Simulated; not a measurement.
# Computed properties of BaTiO3

BaTiO3:
```cif
data_BaO3Ti
_chemical_formula_sum 'Ba1 Ti1 O3'
_space_group_name_H-M_alt 'P4mm'
_space_group_IT_number 99
_space_group_name_Hall 'P 4 -2'
_cell_length_a 3.94994
_cell_length_b 3.94994
_cell_length_c 4.13864
_cell_angle_alpha 90.000
_cell_angle_beta 90.000
_cell_angle_gamma 90.000
loop_
_atom_site_label
_atom_site_type_symbol
_atom_site_symmetry_multiplicity
_atom_site_Wyckoff_symbol
_atom_site_fract_x
_atom_site_fract_y
_atom_site_fract_z
_atom_site_occupancy
Ba1 Ba 1 b 0.50000 0.50000 0.58863 1
Ti1 Ti 1 a 0.00000 0.00000 0.10712 1
O1 O 2 c 0.00000 0.50000 0.06176 1
O2 O 1 a 0.00000 0.00000 0.54073 1
```

Space group P4mm (No. 99); conventional cell a = 3.9499 Å, b = 3.9499 Å, c = 4.1386 Å, α = 90.00°, β = 90.00°, γ = 90.00°.

Method: HSE06 in a plane-wave PAW code. The cell and atoms are relaxed at this level. Other levels are named where they apply.

### Cell and energy

| Quantity | Result |
|---|---|
| Volume per atom | 12.91 Å³ |
| Density | 6.00 g/cm³ |

### Electronic structure

| Property | Value |
|---|---|
| Band gap | 3.37 eV (indirect) |
| Valence-band maximum | at A |
| Conduction-band minimum | at Γ |
| Smallest direct gap on the standard path | 3.89 eV |
| Gap with spin–orbit coupling | 3.37 eV (at the special points and the edges found without it) |

### Mechanics

| Property | Result |
|---|---|
| Bulk modulus (Birch–Murnaghan fit) | 93.2 GPa |
| Pressure derivative B′ | 12.2 |

### Charges

| Item | Result |
|---|---|
| Bader charges | Ba +1.59, Ti +2.37, O -1.34 to -1.28 e |

Measured values beside these (the calculation is for a static lattice, so differences also hold thermal and zero-point effects unless the basis says static lattice):

| quantity | measured | HSE06 | basis and source |
|---|---|---|---|
| gap (eV) | 3.26 | 3.37 (3.37 with spin–orbit coupling) | optical gap; temperature not stated; as given in Jiangang He, Cesare Franchini, Journal of Physics Condensed Matter (2017), arXiv:1706.08159 |

Symmetry was held in the HSE06 relaxation. The run is not spin-polarised. The hybrid was solved on a coarse mesh, the path and, where they were found, the r²SCAN edge points; its band edges are the extreme levels among these. Scalar-relativistic: spin–orbit coupling is off unless named, which matters more the heavier the elements.

Potentials: the earlier of the program's two PAW sets. The files were generated under PBE; for other functionals the program regenerates the frozen cores, and for LDA and PBEsol the local potential too.
